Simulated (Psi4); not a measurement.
# C3H5Cl (SMILES C/C=C/Cl): HSE06/cc-pVDZ

What is the energy change on altering one bond length of C3H5Cl at HSE06/cc-pVDZ? 

The results are computed with Psi4 1.11.

1 further run of the same task is left out (set aside as unsound or not needed).

**Measured values to compare with.**

NIST CCCBDB quotes, for the gas: dipole moment 1.97 D.

The results are compared with them further down.

### 1 The structure to begin with

The species is C3H5Cl (9 atoms), meant as a singlet with charge 0. SMILES: `C/C=C/Cl`. The coordinates come from a PBE0-D4/def2-TZVP relaxation.

Bond lengths: C1–C2 1.489 Å, C2–C3 1.323 Å, C3–Cl4 1.723 Å, C1–H5 1.094 Å, C1–H6 1.091 Å, C1–H7 1.094 Å, C2–H8 1.086 Å, C3–H9 1.083 Å. Some angles: C1–C2–C3 123.3°, C2–C3–Cl4 123.4°, C1–C2–H8 117.8°, C3–C2–H8 118.8°, C2–C1–H5 110.9°, C2–C1–H6 111.7°, C2–C1–H7 110.9°, C2–C3–H9 123.5°, Cl4–C3–H9 113.2°, H5–C1–H6 108.2°.

### 2 Energy and gradient at HSE06/cc-pVDZ

job.json reads:

```json
{
  "schema_name": "qcschema_input",
  "schema_version": 1,
  "molecule": {
    "schema_name": "qcschema_molecule",
    "schema_version": 2,
    "symbols": ["C", "C", "C", "Cl", "H", "H", "H", "H", "H"],
    "geometry": [0.32886904, 2.04415454, -0.91039446, 0.15034661, -0.74583711, -0.58806387, -0.51343859, -1.84102788, 1.55838155, -0.71975889, -5.06913364, 1.93354887, -0.9438804, 2.69592108, -2.40409068, -0.15210406, 3.04436768, 0.82794571, 2.24083724, 2.60033874, -1.46795815, 0.591352, -1.92736947, -2.20791821, -0.98224185, -0.80139505, 3.25851145],
    "molecular_charge": 0,
    "molecular_multiplicity": 1,
    "fix_symmetry": "c1",
    "fix_com": true,
    "fix_orientation": true
  },
  "driver": "gradient",
  "model": {
    "method": "hse06",
    "basis": "cc-pVDZ"
  },
  "keywords": {
    "puream": true,
    "e_convergence": 1e-09,
    "d_convergence": 1e-08,
    "scf_type": "pk",
    "dft_radial_points": 99,
    "dft_spherical_points": 590,
    "scf_properties": ["QUADRUPOLE", "DIPOLE", "WIBERG_LOWDIN_INDICES"]
  }
}
```

The run is started by

```sh
$ psi4 --qcschema job.json -n 1 --memory 2200MB
```

stdout:

```text
[...]
  Running in c1 symmetry.
[...]
  Nuclear repulsion =  142.331544729731547
[...]
  Multiplicity = 1
[...]
  Nalpha       = 20
  Nbeta        = 20
[...]
    Number of basis functions: 85
[...]
   @RKS iter   1:  -576.93979230974605   -5.81004e-02   8.58066e-03 DIIS/ADIIS
[...]
   @RKS iter  12:  -577.24660308650573    7.27596e-12   1.69719e-09 DIIS
[...]
    Orbital Energies [Eh]
    ---------------------
    Doubly Occupied:
       1A   -101.702534     2A    -10.269988     3A    -10.233821
       4A    -10.227138     5A     -9.512679     6A     -7.245354
       7A     -7.236085     8A     -7.235599     9A     -0.881426
      10A     -0.792941    11A     -0.684287    12A     -0.570778
      13A     -0.471161    14A     -0.452976    15A     -0.422301
      16A     -0.384564    17A     -0.366367    18A     -0.355274
      19A     -0.303565    20A     -0.243205
[...]
  @RKS Final Energy:  -577.24660308650573
   => Energetics <=
    Nuclear Repulsion Energy =            142.3315447297315472
    One-Electron Energy =               -1074.5371364090335646
    Two-Electron Energy =                 390.4822430651407217
    DFT Exchange-Correlation Energy =     -35.5232544723444903
    Empirical Dispersion Energy =           0.0000000000000000
    VV10 Nonlocal Energy =                  0.0000000000000000
    Total Energy =                       -577.2466030865057292
[...]
 Multipole Moments:
 ------------------------------------------------------------------------------------
     Multipole            Electronic (a.u.)      Nuclear  (a.u.)        Total (a.u.)
 ------------------------------------------------------------------------------------
 L = 1.  Multiply by 2.5417464519 to convert [e a0] to [Debye]
 Dipole X            :         11.7704034          -11.6872758            0.0831276
 Dipole Y            :         84.5383836          -83.8196716            0.7187120
 Dipole Z            :        -31.4459526           31.2363602           -0.2095924
 Magnitude           :                                                    0.7532504
 L = 2.  Multiply by 1.3450342976 to convert [e a0^2] to [Debye ang]
 Quadrupole XX       :        -42.6948422           18.4230611          -24.2717811
 Quadrupole XY       :        -73.9004261           73.5243550           -0.3760711
[...]
  -Total Gradient:
     Atom            X                  Y                   Z
    ------   -----------------  -----------------  -----------------
       1        0.000257604852     0.003616447370    -0.000464842793
       2       -0.001556927763    -0.005945625296     0.004644661419
       3        0.001053842708     0.001600772426    -0.003440649292
       4        0.000500266334     0.007080501144    -0.000959600331
       5        0.003299806091    -0.001923919073     0.004037143607
       6        0.001278195674    -0.002964509648    -0.004651898428
       7       -0.005057147016    -0.001667284996     0.001577338412
       8       -0.001265890076     0.003418062682     0.004655960894
       9        0.001489691520    -0.003226761439    -0.005397344111
[...]
```

Run time: 1.9 min. Hardware: 1 thread of Intel Xeon Platinum 8259CL at 2.50GHz (Skylake/Cascade Lake), shared host; peak memory 1.6 GiB.

### 3 The distorted shape, same level

run.py reads:

```python
import psi4

psi4.set_memory(2200000000)
psi4.set_num_threads(1)
psi4.core.set_output_file('psi4.out', False)

m = psi4.geometry("""
C      0.595531     1.777162    -1.844744
C      0.501061     0.300762    -1.674174
C     -0.271700    -0.974230     0.824660
Cl    -0.380880    -2.682470     1.023190
H     -0.077979     2.122062    -2.635174
H      0.341011     2.306452    -0.924854
H      1.607301     2.071482    -2.139794
H      0.734431    -0.324478    -2.531364
H     -0.519780    -0.424080     1.724330
units angstrom
symmetry c1
""")

psi4.set_options({
    'basis': 'cc-pVDZ',
    'reference': 'rks',
    'puream': True,
    'e_convergence': 1e-09,
    'd_convergence': 1e-08,
    'scf_type': 'pk',
    'dft_radial_points': 99,
    'dft_spherical_points': 590,
})

energy_value, wavefunction = psi4.gradient('hse06', return_wfn=True)
psi4.oeprop(wavefunction, 'WIBERG_LOWDIN_INDICES', 'MULLIKEN_CHARGES', 'LOWDIN_CHARGES')
print('gradient / Eh bohr^-1')
print(energy_value.np.round(6))
print(f'energy = {wavefunction.energy():.10f} Eh')
```

The run is started by

```sh
$ python run.py
```

psi4.out, shortened:

```text
[...]
  Running in c1 symmetry.
[...]
  Nuclear repulsion =  116.206599073272599
[...]
  Multiplicity = 1
[...]
  Nalpha       = 20
  Nbeta        = 20
[...]
    Number of basis functions: 85
[...]
   @RKS iter   1:  -575.90210580293581    2.80193e-01   1.28857e-02 DIIS/ADIIS
[...]
   @RKS iter  15:  -576.92764479567825   -1.50067e-11   3.71770e-09 DIIS
[...]
  @RKS Final Energy:  -576.92764479567825
   => Energetics <=
    Nuclear Repulsion Energy =            116.2065990732725993
    One-Electron Energy =               -1022.2695438241858028
    Two-Electron Energy =                 364.4936989208072760
    DFT Exchange-Correlation Energy =     -35.3583989655723272
    Empirical Dispersion Energy =           0.0000000000000000
    VV10 Nonlocal Energy =                  0.0000000000000000
    Total Energy =                       -576.9276447956782476
[...]
 Multipole Moments:
 ------------------------------------------------------------------------------------
     Multipole            Electronic (a.u.)      Nuclear  (a.u.)        Total (a.u.)
 ------------------------------------------------------------------------------------
 L = 1.  Multiply by 2.5417464519 to convert [e a0] to [Debye]
 Dipole X            :         -2.3183719            2.3687314            0.0503595
 Dipole Y            :        -11.0280565           11.5575081            0.5294516
 Dipole Z            :          6.7653594           -6.8823517           -0.1169923
 Magnitude           :                                                    0.5445570
[...]
  -Total Gradient:
     Atom            X                  Y                   Z
    ------   -----------------  -----------------  -----------------
       1        0.000987080361     0.025950041146    -0.000763834865
       2        0.005747150097    -0.021082889775    -0.021638082912
       3       -0.009768003091     0.014496663789     0.034721916918
       4        0.003901456682    -0.010685361131    -0.014361084177
       5        0.003663798490    -0.003229123506     0.010693190584
       6        0.001699505177    -0.003853708475    -0.006166662368
       7       -0.009033199424    -0.002855320913     0.006961485039
       8       -0.008200654917    -0.004150915984     0.027448346246
       9        0.011001882793     0.005401483762    -0.036892752907
[...]
  Mulliken Charges: (a.u.)
   Center  Symbol    Alpha    Beta     Spin     Total
[...]
```

Standard output:

```text
gradient / Eh bohr^-1
[[ 0.000987  0.02595  -0.000764]
 [ 0.005747 -0.021083 -0.021638]
 [-0.009768  0.014497  0.034722]
 [ 0.003901 -0.010685 -0.014361]
 [ 0.003664 -0.003229  0.010693]
 [ 0.0017   -0.003854 -0.006167]
 [-0.009033 -0.002855  0.006961]
 [-0.008201 -0.004151  0.027448]
 [ 0.011002  0.005401 -0.036893]]
energy = -576.9276447957 Eh
```

Wall time 1.8 min (1 thread of Intel Xeon Platinum 8259CL at 2.50GHz (Skylake/Cascade Lake), shared host); peak memory 1.4 GiB.

### 4 Results

At HSE06/cc-pVDZ:

```
                                                         quantity          value
                                        first shape: total energy  -577.24660 Eh
                                       first shape: dipole moment         1.91 D
                                         first shape: HOMO energy       -6.62 eV
                                         first shape: LUMO energy       -0.05 eV
                                       first shape: HOMO–LUMO gap        6.57 eV
                            first shape: largest force on an atom     0.396 eV/Å
                                    distorted shape: total energy  -576.92764 Eh
                                   distorted shape: dipole moment         1.38 D
                                     distorted shape: HOMO energy       -3.97 eV
                                     distorted shape: LUMO energy       -2.96 eV
                                   distorted shape: HOMO–LUMO gap        1.01 eV
                        distorted shape: largest force on an atom     1.999 eV/Å
energy change with the C2–C3 bond stretched from 1.323 to 2.910 Å       8.679 eV
```

What this shows: One bond (distorted shape) is far stretched, which a spin-restricted single reference describes badly; a broken-symmetry solution may lie lower. With the C2–C3 bond stretched from 1.323 to 2.910 Å the energy rises by 8.68 eV (837 kJ/mol). The first shape isn't relaxed at this level, so the change isn't measured from a minimum. A restricted reference can't describe the breaking bond well at this length. The largest force (first shape) is 0.40 eV/Å: the shape isn't a stationary point for this species at this level. Experiment gives 1.97 D for the dipole moment (NIST CCCBDB), so the computed value is 0.06 D (2.8 %) too low. Mulliken charges (distorted shape) run from -0.11 on C1 to +0.08 on H9.
